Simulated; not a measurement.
**Ag₂O, first-principles data**

Ag2O:
Space group Pn-3m, origin choice 1 (No. 224); a = b = c = 4.706 Å, α = β = γ = 90.00°

```
atom  site  symmetry       x       y       z
----  ----  --------  ------  ------  ------
Ag      4c      .-3m  0.7500  0.7500  0.7500
O       2a      -43m  0.0000  0.0000  0.0000
```

Space group Pn-3m (No. 224); conventional cell a = 4.7063 Å, b = 4.7063 Å, c = 4.7063 Å, α = 90.00°, β = 90.00°, γ = 90.00°.

Method: PBEsol in a plane-wave PAW code. Geometry: relaxed at this level of theory. Other levels are named where they apply.

**Cell and energy**

```json
{
  "volume_per_atom": "17.37 Å³",
  "density": "7.38 g/cm³",
  "Formation energy from the elements (no fitted shifts)": "-0.023 eV/atom"
}
```

**Electronic structure**

```json
{
  "electronic_character": "no gap, with almost no states at the Fermi level (zero-gap or semimetallic)",
  "Density of states at the Fermi level": "0.02 states/eV per atom (mean over ±0.08 eV)",
  "HSE06 gap on the PBEsol cell": "1.20 eV (a hybrid on a coarse mesh can open a false gap in a semimetal)",
  "Gap with spin–orbit coupling": "none (metallic)"
}
```

**Mechanics**

```json
{
  "Bulk modulus (Birch–Murnaghan fit)": "87.7 GPa",
  "Pressure derivative B′": "5.2",
  "Elastic constants (relaxed ions, GPa)": "C11 = 89.1, C12 = 87.0, C44 = -2.1",
  "mechanical_stability": "unstable (C has a negative eigenvalue)"
}
```

**Phonons**

```json
{
 "highest_zone_centre_frequency": "563 cm^-1",
 "zone_centre_stability": "no imaginary mode at Γ"
}
```

Measured values beside these (the calculation is for a static lattice, so differences also hold thermal and zero-point effects unless the basis says static lattice):

| quantity | measured | PBEsol | basis and source |
|---|---|---|---|
| gap (eV) | 1.20 | 0.00 (0.00 with spin–orbit coupling) | photoconductivity; temperature not stated; as given in Jiangang He, Cesare Franchini, Journal of Physics Condensed Matter (2017), arXiv:1706.08159 |
| a (Å) | 4.745 | 4.706 | 0 K or low temperature; 15 K; as given in M. K. Gupta, R. Mittal, S. L. Chaplot et al., Journal of Applied Physics (2014), arXiv:1311.4701 |
| ΔH_f (eV/atom) | -0.11 | -0.02 | room temperature; 298 K; as given in arXiv:1811.08952 |

The PBEsol relaxation kept the symmetry of its start. The run is not spin-polarised. As this level gives no gap, shear constants depend on the k-mesh and smearing (Fermi–Dirac, 0.1 eV here). As this level gives no gap, phonon frequencies hold no LO–TO term and depend on the k-mesh and smearing (Fermi–Dirac, 0.1 eV here). The references are the lowest solids computed at this level, not always the standard phases (solids in place of the gases). Spin–orbit coupling is left out wherever it is not named.

Potentials: the later of the program's two PAW sets.
